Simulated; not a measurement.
# SiPO (doublet): one geometry, many settings at a displaced geometry (v2)

What do other methods and options give for SiPO (doublet) at this geometry, and how long do they take?

Program: an electronic-structure code, Gaussian basis. Level of theory: the settings change from run to run. These are calculated values, not measurements.

34 further runs of the same task are left out: 8 for a known fault of the program, 13 that didn't finish, 13 set aside as unsound or not needed. Runs told in other sessions of the task aren't counted.

## 1. The geometry

The geometry is a PBE0/def2-TZVP stationary point (not a proven minimum) with its atoms shifted at random (size 0.100 Å).

3 atoms, charge 0, spin multiplicity 2.

Atoms are counted from 1 here; the program's logs count them from 0.

Bond lengths: P1–O2 1.639 Å, O2–Si3 1.621 Å. Angles: P1–O2–Si3 171.4°.

## 2. MRCISD+Q(relaxed)(3,5)/STO-3G

Input file in.yaml:

```yaml
crystal:
  periodic: [false, false, false]
  atoms:
    - {symbol: P, position_ang: [0.084376, 0.005225, -1.627102]}
    - {symbol: O, position_ang: [-0.080498, 0.013599, 0.003991]}
    - {symbol: Si, position_ang: [-0.003878, -0.018825, 1.623111]}
basis:
  gaussian: {orbitals: STO-3G}
magnetization: {spin_polarized: false, initial_magnetization: 1}
correlation: {method: fic_mrcisd_q_relaxed, electrons: all, active_space: {window: {electrons: 3, orbitals: 5}, states: [{multiplicity: 2, weights: [1, 1, 1]}]}}
scf: {lower_state_search: off}
```

Launch:

```bash
$ dft run in.yaml --threads 1 --pin off --events-out ev --progress --plain --max-ram 2393MiB
```

Output:

```text
Functional definition: HF
  name "HF"
  cite "Fock, Z. Phys. 61, 126 (1930) doi:10.1007/BF01340294"
  parent pbe
  exchange = exact_x
  correlation = 0
these checks for a lower state are left out or cut short: stability, starts, cluster_reference, orbital_swaps, neighbouring_geometries, increment
396 factors; integrals over basis functions are off by at most 3.2e-8 eV
mean field evaluation 1: about -18941.0614 eV, gradient 2.3e1 eV
mean field evaluation 2: about -18941.1221 eV, gradient 2.3e1 eV
mean field evaluation 4: about -18944.2054 eV, gradient 6.2e0 eV
mean field evaluation 8: about -18944.6117 eV, gradient 9.7e-1 eV
mean field evaluation 16: about -18944.6533 eV, gradient 8.3e-7 eV
mean field -18944.65328551 eV, -696.2031670954 hartree, gradient 8.3e-7 eV, S^2 0.750000; 0 other end points of the search recorded, 0 dependent functions left out
reference -18944.65328551 eV, -696.2031670954 hartree; 19, 18 occupied and 4, 5 virtual orbitals, 396 factors
state -18946.63391645 eV, -696.2759539400 hartree
state -18946.63284806 eV, -696.2759146773 hartree
state -18945.13647237 eV, -696.2209238848 hartree
contracted CI cycle   1: correlation 0.00000000 eV, 0.0000000000 hartree, residual 1.21e1 eV
contracted CI cycle   2: correlation -2.36919655 eV, -0.0870663675 hartree, residual 3.16e0 eV
contracted CI cycle   3: correlation -2.74078941 eV, -0.1007221529 hartree, residual 1.65e0 eV
contracted CI cycle   4: correlation -2.80733641 eV, -0.1031677100 hartree, residual 6.19e-1 eV
contracted CI cycle   5: correlation -2.81772584 eV, -0.1035495147 hartree, residual 3.40e-1 eV
contracted CI cycle   6: correlation -2.82077307 eV, -0.1036614984 hartree, residual 1.53e-1 eV
contracted CI cycle   7: correlation -2.82128855 eV, -0.1036804420 hartree, residual 8.87e-2 eV
contracted CI cycle   8: correlation -2.82151728 eV, -0.1036888477 hartree, residual 4.08e-2 eV
contracted CI cycle   9: correlation -2.82155302 eV, -0.1036901609 hartree, residual 1.30e-2 eV
contracted CI cycle  10: correlation -2.82155701 eV, -0.1036903074 hartree, residual 4.88e-3 eV
contracted CI cycle  11: correlation -2.82155759 eV, -0.1036903289 hartree, residual 1.98e-3 eV
state -18946.63391645 eV, -696.2759539400 hartree; corrected -18949.70665566 eV, -696.3888750230 hartree
contracted CI cycle   1: correlation -0.00000000 eV, -0.0000000000 hartree, residual 1.21e1 eV
contracted CI cycle   2: correlation -2.37473957 eV, -0.0872700696 hartree, residual 3.17e0 eV
contracted CI cycle   3: correlation -2.74812190 eV, -0.1009916170 hartree, residual 1.65e0 eV
contracted CI cycle   4: correlation -2.81382730 eV, -0.1034062458 hartree, residual 6.54e-1 eV
contracted CI cycle   5: correlation -2.82485209 eV, -0.1038113996 hartree, residual 3.58e-1 eV
contracted CI cycle   6: correlation -2.82789985 eV, -0.1039234026 hartree, residual 1.76e-1 eV
contracted CI cycle   7: correlation -2.82880699 eV, -0.1039567396 hartree, residual 9.69e-2 eV
contracted CI cycle   8: correlation -2.82906123 eV, -0.1039660824 hartree, residual 4.07e-2 eV
contracted CI cycle   9: correlation -2.82909654 eV, -0.1039673803 hartree, residual 1.27e-2 eV
contracted CI cycle  10: correlation -2.82910053 eV, -0.1039675270 hartree, residual 4.84e-3 eV
contracted CI cycle  11: correlation -2.82910108 eV, -0.1039675472 hartree, residual 1.99e-3 eV
state -18946.63284806 eV, -696.2759146773 hartree; corrected -18949.71543023 eV, -696.3891974826 hartree
contracted CI cycle   1: correlation 0.00000000 eV, 0.0000000000 hartree, residual 1.17e1 eV
contracted CI cycle   2: correlation -2.39618693 eV, -0.0880582455 hartree, residual 2.96e0 eV
contracted CI cycle   3: correlation -2.76392485 eV, -0.1015723648 hartree, residual 1.84e0 eV
contracted CI cycle   4: correlation -2.85814280 eV, -0.1050348105 hartree, residual 8.70e-1 eV
contracted CI cycle   5: correlation -2.89392928 eV, -0.1063499393 hartree, residual 6.90e-1 eV
contracted CI cycle   6: correlation -2.92211854 eV, -0.1073858758 hartree, residual 6.20e-1 eV
contracted CI cycle   7: correlation -2.93376005 eV, -0.1078136931 hartree, residual 4.94e-1 eV
contracted CI cycle   8: correlation -2.94253837 eV, -0.1081362907 hartree, residual 2.72e-1 eV
contracted CI cycle   9: correlation -2.94459177 eV, -0.1082117516 hartree, residual 1.04e-1 eV
contracted CI cycle  10: correlation -2.94492235 eV, -0.1082239000 hartree, residual 5.19e-2 eV
contracted CI cycle  11: correlation -2.94499084 eV, -0.1082264172 hartree, residual 2.36e-2 eV
contracted CI cycle  12: correlation -2.94500237 eV, -0.1082268408 hartree, residual 9.60e-3 eV
contracted CI cycle  13: correlation -2.94500457 eV, -0.1082269218 hartree, residual 5.00e-3 eV
contracted CI cycle  14: correlation -2.94500520 eV, -0.1082269449 hartree, residual 2.44e-3 eV
state -18945.13647237 eV, -696.2209238848 hartree; corrected -18948.39267600 eV, -696.3405871612 hartree
Total energy: -18949.27158730 eV, -696.3728865556 hartree
Checks for a lower state left out: stability, starts, cluster_reference, orbital_swaps, neighbouring_geometries, increment
```

Wall time 1.4 s (1 thread of Arm Neoverse V1, shared host).

From the report: 26 determinants; active occupations (of the averaged states) 1.17, 1.06, 0.41, 0.35, 0.00.

## 3. CCSD/cc-pVDZ

Input file in.yaml:

```yaml
crystal:
  periodic: [false, false, false]
  atoms:
    - {symbol: P, position_ang: [0.084376, 0.005225, -1.627102]}
    - {symbol: O, position_ang: [-0.080498, 0.013599, 0.003991]}
    - {symbol: Si, position_ang: [-0.003878, -0.018825, 1.623111]}
basis:
  gaussian: {orbitals: cc-pVDZ, fitting: {mean_field: def2-universal-jkfit}}
magnetization: {spin_polarized: false, initial_magnetization: 1}
hamiltonian: {xc: {name: B3LYP}}
correlation: {method: ccsd, electrons: valence}
accuracy: high
scf: {lower_state_search: full}
```

Same command.

Output:

```text
Functional definition: B3LYP
  name "B3LYP"
  cite "Stephens, Devlin, Chabalowski & Frisch, J. Phys. Chem. 98, 11623 (1994) doi:10.1021/j100096a001"
  cite "Becke, Phys. Rev. A 38, 3098 (1988) doi:10.1103/PhysRevA.38.3098"
  cite "Lee, Yang & Parr, Phys. Rev. B 37, 785 (1988) doi:10.1103/PhysRevB.37.785"
  cite "Vosko, Wilk & Nusair, Can. J. Phys. 58, 1200 (1980) doi:10.1139/p80-159"
  parameter a0 = 0.2
  parameter ax = 0.72
  parameter ac = 0.81
  exchange = (1 - a0 - ax)*slater_x + ax*b88_x + a0*exact_x
  correlation = (1 - ac)*vwn_rpa_c + ac*lyp_c
333 factors; integrals over basis functions are off by at most 8.9e-2 eV
mean field evaluation 1: about -19205.2922 eV, gradient 4.9e1 eV
mean field evaluation 2: about -19205.2915 eV, gradient 4.9e1 eV
mean field evaluation 4: about -19210.0568 eV, gradient 1.8e1 eV
mean field evaluation 8: about -19211.7898 eV, gradient 1.2e0 eV
mean field evaluation 16: about -19211.7983 eV, gradient 1.6e-4 eV
mean field evaluation 32: about -19211.3861 eV, gradient 7.4e0 eV
mean field evaluation 64: about -19211.7981 eV, gradient 1.5e-2 eV
mean field evaluation 96: about -19185.5467 eV, gradient 6.6e1 eV
mean field evaluation 128: about -19187.3295 eV, gradient 4.4e1 eV
mean field evaluation 160: about -19211.7862 eV, gradient 8.2e-5 eV
mean field evaluation 192: about -19211.7983 eV, gradient 1.1e-7 eV
mean field evaluation 224: about -19208.8576 eV, gradient 2.6e1 eV
mean field evaluation 256: about -19211.7907 eV, gradient 1.0e0 eV
mean field -19211.79833274 eV, -706.0205665034 hartree, gradient 4.6e-8 eV, S^2 0.750000; 12 other end points of the search recorded, 0 dependent functions left out
mean field evaluation 288: about -19170.3102 eV, gradient 3.5e-1 eV
unrestricted determinant -19170.31820976 eV, -704.4962001003 hartree, S^2 1.7486
11 core orbitals not correlated: weight in the atoms' cores, before any rotation towards them, 1.000 or more for the frozen orbitals, at most 0.000 for the correlated occupied ones
reference -19167.77819397 eV, -704.4028562416 hartree; 8, 7 occupied and 31, 32 virtual orbitals, 333 factors
second order -11.24202271 eV of doubles, -0.50207821 eV of singles
cycle   1  -10.59345910 eV  change    6.7e-1 eV  update   2.1e-1
cycle   2  -11.18031446 eV  change   -5.9e-1 eV  update   1.1e-1
cycle   3  -11.39635381 eV  change   -2.2e-1 eV  update   4.2e-2
cycle   4  -11.41186924 eV  change   -1.6e-2 eV  update   2.5e-2
cycle   5  -11.42715452 eV  change   -1.5e-2 eV  update   2.1e-2
cycle   6  -11.45636746 eV  change   -2.9e-2 eV  update   1.7e-2
cycle   7  -11.47686899 eV  change   -2.1e-2 eV  update   1.4e-2
cycle   8  -11.51706873 eV  change   -4.0e-2 eV  update   1.2e-2
cycle   9  -11.54462049 eV  change   -2.8e-2 eV  update   9.8e-3
cycle  10  -11.58993690 eV  change   -4.5e-2 eV  update   7.6e-3
cycle  11  -11.58150856 eV  change    8.4e-3 eV  update   6.0e-3
cycle  12  -11.60392556 eV  change   -2.2e-2 eV  update   3.8e-3
cycle  13  -11.60365349 eV  change    2.7e-4 eV  update   2.1e-3
cycle  14  -11.60775195 eV  change   -4.1e-3 eV  update   8.6e-4
cycle  15  -11.60630335 eV  change    1.4e-3 eV  update   3.6e-4
cycle  16  -11.60857723 eV  change   -2.3e-3 eV  update   2.8e-4
cycle  17  -11.60737721 eV  change    1.2e-3 eV  update   1.8e-4
cycle  18  -11.60760683 eV  change   -2.3e-4 eV  update   8.8e-5
cycle  19  -11.60766787 eV  change   -6.1e-5 eV  update   4.0e-5
cycle  20  -11.60765165 eV  change    1.6e-5 eV  update   2.2e-5
cycle  21  -11.60767027 eV  change   -1.9e-5 eV  update   1.3e-5
cycle  22  -11.60766649 eV  change    3.8e-6 eV  update   6.5e-6
cycle  23  -11.60767434 eV  change   -7.8e-6 eV  update   3.3e-6
cycle  24  -11.60767550 eV  change   -1.2e-6 eV  update   1.3e-6
cycle  25  -11.60767577 eV  change   -2.7e-7 eV  update   6.3e-7
cycle  26  -11.60767541 eV  change    3.5e-7 eV  update   3.4e-7
cycle  27  -11.60767523 eV  change    1.8e-7 eV  update   2.3e-7
cycle  28  -11.60767479 eV  change    4.4e-7 eV  update   1.6e-7
cycle  29  -11.60767450 eV  change    2.9e-7 eV  update   1.1e-7
cycle  30  -11.60767430 eV  change    2.1e-7 eV  update   1.4e-7
cycle  31  -11.60767414 eV  change    1.5e-7 eV  update   9.1e-8
cycle  32  -11.60767390 eV  change    2.4e-7 eV  update   6.6e-8
cycle  33  -11.60767376 eV  change    1.5e-7 eV  update   4.3e-8
cycle  34  -11.60767367 eV  change    8.3e-8 eV  update   2.0e-8
cycle  35  -11.60767365 eV  change    2.0e-8 eV  update   9.0e-9
cycle  36  -11.60767364 eV  change    1.7e-8 eV  update   4.9e-9
cycle  37  -11.60767364 eV  change    1.5e-9 eV  update   2.4e-9
cycle  38  -11.60767363 eV  change    2.9e-9 eV  update   1.2e-9
cycle  39  -11.60767363 eV  change  -4.7e-10 eV  update  7.0e-10
WARN: the results are in doubt because among natural orbitals full CI differs from the method by -0.130 eV
Total energy: -19179.38586760 eV, -704.8294303796 hartree
In doubt: among natural orbitals full CI differs from the method by -0.130 eV
```

It took 33 s on 1 thread of Arm Neoverse V1, shared host.

From the report: correlation -11.6077 eV; T1 0.099; largest double amplitude 0.20. The orbitals are Kohn-Sham ones, so correlation energy and T1 don't compare with those on Hartree-Fock orbitals. Mind the lines of doubt at the end of the log.

## 4. HF (UHF)/cc-pVDZ

Input file in.yaml:

```yaml
crystal:
  periodic: [false, false, false]
  atoms:
    - {symbol: P, position_ang: [0.084376, 0.005225, -1.627102]}
    - {symbol: O, position_ang: [-0.080498, 0.013599, 0.003991]}
    - {symbol: Si, position_ang: [-0.003878, -0.018825, 1.623111]}
basis:
  gaussian: {orbitals: cc-pVDZ}
magnetization: {spin_polarized: true, initial_magnetization: 1}
hamiltonian: {xc: hf, pseudopotentials: {relativity: scalar}}
output: {orbitals: {seedname: orbitals}}
```

Same command.

Output:

```text
Functional definition: HF
  name "HF"
  cite "Fock, Z. Phys. 61, 126 (1930) doi:10.1007/BF01340294"
  parent pbe
  exchange = exact_x
  correlation = 0
506 factors; integrals over basis functions are off by at most 6.9e-4 eV
mean field evaluation 1: about -19201.2500 eV, gradient 2.1e1 eV
mean field evaluation 2: about -19201.2558 eV, gradient 2.1e1 eV
mean field evaluation 4: about -19204.4398 eV, gradient 2.4e0 eV
mean field evaluation 8: about -19204.4700 eV, gradient 1.3e0 eV
mean field evaluation 16: about -19206.2567 eV, gradient 1.5e-2 eV
mean field evaluation 32: about -19206.2407 eV, gradient 1.2e0 eV
mean field evaluation 64: about -19206.2589 eV, gradient 1.6e-1 eV
mean field evaluation 96: about -19206.2520 eV, gradient 2.9e-1 eV
mean field evaluation 128: about -19201.2979 eV, gradient 2.1e0 eV
mean field evaluation 160: about -19205.3334 eV, gradient 4.6e0 eV
mean field evaluation 192: about -19206.0911 eV, gradient 2.8e0 eV
mean field evaluation 224: about -19204.4973 eV, gradient 5.8e-1 eV
mean field evaluation 256: about -19204.5108 eV, gradient 3.0e-2 eV
mean field -19206.26131521 eV, -705.8170848625 hartree, gradient 3.1e-6 eV, S^2 1.748064; 6 other end points of the search recorded, 0 dependent functions left out
reference -19206.26131521 eV, -705.8170848625 hartree; 19, 18 occupied and 31, 32 virtual orbitals, 506 factors
Total energy: -19206.26131521 eV, -705.8170848625 hartree
Relativity: scalar
```

Wall time 3 s (1 thread of Arm Neoverse V1, shared host).

From the report: ⟨S²⟩ of the determinant 1.748 (pure doublet: 0.75). The determinant of HF (⟨S²⟩ 1.75) is far from a pure spin state, so its energy mixes those of several spin states; that is harmless only where they are near-degenerate.

## 5. BCCD(T) on ROHF/cc-pVDZ

Input file in.yaml:

```yaml
crystal:
  periodic: [false, false, false]
  atoms:
    - {symbol: P, position_ang: [0.084376, 0.005225, -1.627102]}
    - {symbol: O, position_ang: [-0.080498, 0.013599, 0.003991]}
    - {symbol: Si, position_ang: [-0.003878, -0.018825, 1.623111]}
basis:
  gaussian: {orbitals: cc-pVDZ}
magnetization: {spin_polarized: false, initial_magnetization: 1}
correlation: {method: bccd_t, electrons: outside_noble_gas}
scf: {lower_state_search: off}
output: {forces: true}
```

Launched as before.

Output:

```text
Functional definition: HF
  name "HF"
  cite "Fock, Z. Phys. 61, 126 (1930) doi:10.1007/BF01340294"
  parent pbe
  exchange = exact_x
  correlation = 0
these checks for a lower state are left out or cut short: starts, cluster_reference, orbital_swaps, neighbouring_geometries, increment
506 factors; integrals over basis functions are off by at most 6.9e-4 eV
mean field evaluation 1: about -19165.3601 eV, gradient 2.9e1 eV
mean field evaluation 2: about -19165.3660 eV, gradient 2.9e1 eV
mean field evaluation 4: about -19167.9140 eV, gradient 9.1e0 eV
mean field evaluation 8: about -19168.4038 eV, gradient 1.1e0 eV
mean field evaluation 16: about -19168.4565 eV, gradient 8.5e-6 eV
mean field -19168.45649210 eV, -704.4277832382 hartree, gradient 8.5e-6 eV, S^2 0.750000; 0 other end points of the search recorded, 0 dependent functions left out
11 core orbitals not correlated: weight in the atoms' cores, before any rotation towards them, 1.000 or more for the frozen orbitals, at most 0.000 for the correlated occupied ones
reference -19168.45649210 eV, -704.4277832382 hartree; 8, 7 occupied and 31, 32 virtual orbitals, 506 factors
second order -10.23839752 eV of doubles, -0.07218203 eV of singles
cycle   1  -10.16949930 eV  change   -3.3e-2 eV  update   1.9e-1
cycle   2  -10.65603816 eV  change   -4.9e-1 eV  update   1.2e-1
cycle   3  -10.93166490 eV  change   -2.8e-1 eV  update   6.8e-2
cycle   4  -10.95311533 eV  change   -2.1e-2 eV  update   3.8e-2
cycle   5  -10.96039647 eV  change   -7.3e-3 eV  update   3.4e-2
cycle   6  -10.96896350 eV  change   -8.6e-3 eV  update   3.4e-2
cycle   7  -10.96700348 eV  change    2.0e-3 eV  update   3.4e-2
cycle   8  -11.05084600 eV  change   -8.4e-2 eV  update   3.2e-2
cycle   9  -11.16579635 eV  change   -1.1e-1 eV  update   4.3e-2
cycle  10  -11.08081255 eV  change    8.5e-2 eV  update   5.4e-2
cycle  11  -11.16448921 eV  change   -8.4e-2 eV  update   4.4e-2
cycle  12  -10.92740035 eV  change    2.4e-1 eV  update   5.0e-2
cycle  13  -11.73940700 eV  change   -8.1e-1 eV  update   1.7e-2
cycle  14  -10.82907624 eV  change    9.1e-1 eV  update   1.4e-1
cycle  15  -11.13662558 eV  change   -3.1e-1 eV  update   9.8e-2
cycle  16  -11.03429144 eV  change    1.0e-1 eV  update   6.5e-2
cycle  17  -11.12365412 eV  change   -8.9e-2 eV  update   5.6e-2
cycle  18  -11.10931319 eV  change    1.4e-2 eV  update   4.0e-2
cycle  19  -11.31863450 eV  change   -2.1e-1 eV  update   3.1e-2
cycle  20  -11.16359941 eV  change    1.6e-1 eV  update   2.2e-2
cycle  21  -11.34230262 eV  change   -1.8e-1 eV  update   2.4e-2
cycle  22  -11.29002252 eV  change    5.2e-2 eV  update   1.9e-2
cycle  23  -11.16841067 eV  change    1.2e-1 eV  update   1.4e-2
cycle  24  -11.27496390 eV  change   -1.1e-1 eV  update   1.3e-2
cycle  25  -11.27058788 eV  change    4.4e-3 eV  update   9.5e-3
cycle  26  -11.28967641 eV  change   -1.9e-2 eV  update   5.6e-3
cycle  27  -11.25915140 eV  change    3.1e-2 eV  update   4.2e-3
cycle  28  -11.26587590 eV  change   -6.7e-3 eV  update   1.4e-3
cycle  29  -11.26595748 eV  change   -8.2e-5 eV  update   1.6e-3
cycle  30  -11.26548597 eV  change    4.7e-4 eV  update   9.2e-4
cycle  31  -11.26520712 eV  change    2.8e-4 eV  update   3.2e-4
cycle  32  -11.26522769 eV  change   -2.1e-5 eV  update   3.4e-4
cycle  33  -11.26524040 eV  change   -1.3e-5 eV  update   1.1e-4
cycle  34  -11.26525825 eV  change   -1.8e-5 eV  update   5.9e-5
cycle  35  -11.26525227 eV  change    6.0e-6 eV  update   3.4e-5
cycle  36  -11.26524374 eV  change    8.5e-6 eV  update   1.6e-5
cycle  37  -11.26524333 eV  change    4.1e-7 eV  update   9.6e-6
cycle  38  -11.26524814 eV  change   -4.8e-6 eV  update   4.2e-6
cycle  39  -11.26524860 eV  change   -4.5e-7 eV  update   2.8e-6
cycle  40  -11.26524856 eV  change    3.3e-8 eV  update   1.6e-6
cycle  41  -11.26524831 eV  change    2.5e-7 eV  update   7.4e-7
cycle  42  -11.26524759 eV  change    7.2e-7 eV  update   3.1e-7
cycle  43  -11.26524842 eV  change   -8.4e-7 eV  update   1.5e-7
cycle  44  -11.26524783 eV  change    5.9e-7 eV  update   1.3e-7
cycle  45  -11.26524797 eV  change   -1.4e-7 eV  update   7.9e-8
cycle  46  -11.26524804 eV  change   -6.1e-8 eV  update   4.6e-8
cycle  47  -11.26524826 eV  change   -2.3e-7 eV  update   3.9e-8
cycle  48  -11.26524798 eV  change    2.8e-7 eV  update   3.9e-8
cycle  49  -11.26524795 eV  change    2.5e-8 eV  update   2.4e-8
cycle  50  -11.26524796 eV  change   -9.3e-9 eV  update   1.9e-8
cycle  51  -11.26524766 eV  change    3.1e-7 eV  update   1.8e-8
cycle   1  -11.26524761 eV  update   1.5e-7
cycle   2  -11.26524763 eV  change   -2.3e-8 eV  update   7.5e-8
cycle   3  -11.26524759 eV  change    4.3e-8 eV  update   5.5e-8
cycle   4  -11.26524759 eV  change  -8.3e-11 eV  update   5.0e-8
cycle   5  -11.26524756 eV  change    2.8e-8 eV  update   3.8e-8
cycle   6  -11.26524756 eV  change    1.5e-9 eV  update   3.0e-8
cycle   7  -11.26524756 eV  change   -1.0e-9 eV  update   2.0e-8
cycle   8  -11.26524755 eV  change    5.7e-9 eV  update   1.2e-8
cycle   9  -11.26524755 eV  change    1.9e-9 eV  update   6.2e-9
perturbative correction -0.37012280 eV, -0.0136017622 hartree
WARN: these amplitudes may be one of several solutions (largest doubles amplitude 0.07, level shift 0.47 eV)
the calculation of the forces begins
Total energy: -19180.09186246 eV, -704.8553752120 hartree
Atom 0 at     0.084376     0.005225    -1.627102 Å, force     0.047906     0.006906    -1.252009 eV/Å
Atom 1 at    -0.080498     0.013599     0.003991 Å, force    -0.065340     0.020568    -0.790718 eV/Å
Atom 2 at    -0.003878    -0.018825     1.623111 Å, force     0.017434    -0.027475     2.042726 eV/Å
Dipole moment:     0.023911    -0.004998     0.078688 e Å
Checks for a lower state left out: starts, cluster_reference, orbital_swaps, neighbouring_geometries, increment
```

Wall time 15 s (1 thread of Arm Neoverse V1, shared host).

From the report: correlation -11.6354 eV; largest double amplitude 0.07. The report flags that the cluster equations may have other roots.

[end of part 1 of 2]
